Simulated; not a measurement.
SnS:
```cif
data_S4Sn4
_chemical_formula_sum 'Sn4 S4'
_space_group_name_H-M_alt 'Pnma'
_space_group_IT_number 62
_space_group_name_Hall '-P 2ac 2n'
_cell_length_a 8.01205
_cell_length_b 3.96684
_cell_length_c 5.85270
_cell_angle_alpha 90.000
_cell_angle_beta 90.000
_cell_angle_gamma 90.000
loop_
_atom_site_label
_atom_site_type_symbol
_atom_site_symmetry_multiplicity
_atom_site_Wyckoff_symbol
_atom_site_fract_x
_atom_site_fract_y
_atom_site_fract_z
_atom_site_occupancy
Sn1 Sn 4 c 0.10911 0.25000 0.81137 1
S1 S 4 c 0.16751 0.25000 0.36819 1
```

Relaxed with PBEsol.

### Question
Decompose the optical modes at the zone centre into irreducible representations, and say which are infrared and Raman allowed.

### Answer
Point group mmm: Γ_opt = 4Ag + 2Au + 2B1g + 3B1u + 4B2g + B2u + 2B3g + 3B3u. Infrared: B1u, B2u, B3u. Raman: Ag, B1g, B2g, B3g.

### Question
Assign frequencies (DFPT, plane-wave PAW PBEsol).

### Answer
Ag 50, Au 59, B1g 59, B3g 61, B3u 75, Ag 77, B2g 84, B2g 110, B1u 112, B2u 131, B3u 164, B1u 178, B1g 178, Ag 187, Au 202, B3g 206, Ag 207, B1u 211, B3u 217, B2g 232, B2g 263 cm⁻¹.

Subscripts of B labels follow the axes of the standard setting.

The cell was relaxed with PBEsol under the symmetry of its start; of distortions, only those at the zone centre were tested. The volume moved by 38 % from the start of the relaxation. The measured gap is 1.08 eV (compiled measured gap; kind and temperature not stated; temperature not stated; as given in Manish Kothakonda, Aaron D. Kaplan, Eric B. Isaacs et al., ACS Materials Au (2022), arXiv:2208.02841), which this level misses. As this level gives no gap, phonon frequencies hold no LO–TO term and depend on the k-mesh and smearing (Fermi–Dirac, 0.1 eV here). Spin–orbit coupling is left out wherever it is not named.

Potentials: the later of the program's two PAW sets.
